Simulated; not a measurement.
According to plane-wave PAW LDA, PtS in the tetragonal phase (P4_2/mmc; Pt on 2c, S on 2e) relaxes to a = 3.446 Å, c = 6.046 Å. Pt has 4 nearest neighbours from 2.29 Å (square planar); S has 4 nearest neighbours from 2.29 Å (tetrahedral). Against the elements it lies at -47 kJ/mol of atoms, with no fitted shifts.

It is gapped at this level: 0.56 eV (direct). The valence maximum lies at M and the conduction minimum at M. Electrons at the band edge weigh 0.80, 1.4, 1.4 mₑ (principal values).

An equation-of-state fit gives a bulk modulus of 146 GPa.

Measured, for comparison: gap (eV) 0.80 [room temperature; as given in M. J. van Setten, M. Giantomassi, X. Gonze et al., Physical review. B. (2017), arXiv:1709.07349] against 0.56 (no spin–orbit coupling). The calculation is for a static lattice.

The workflow started from a Materials Project entry (that database holds measured and hypothetical structures alike); the Crystallography Open Database files this formula in space group No. 131, but the cells were not matched. Whether it is the stable phase at ambient conditions was not checked. The cell was relaxed with LDA under the symmetry of its start; its stability against distortions is not shown here. No spin polarisation was allowed. The references are the lowest solids computed at this level, not always the standard phases. Scalar-relativistic: spin–orbit coupling is off unless named, which matters more the heavier the elements.

Potentials: the later of the program's two PAW sets.
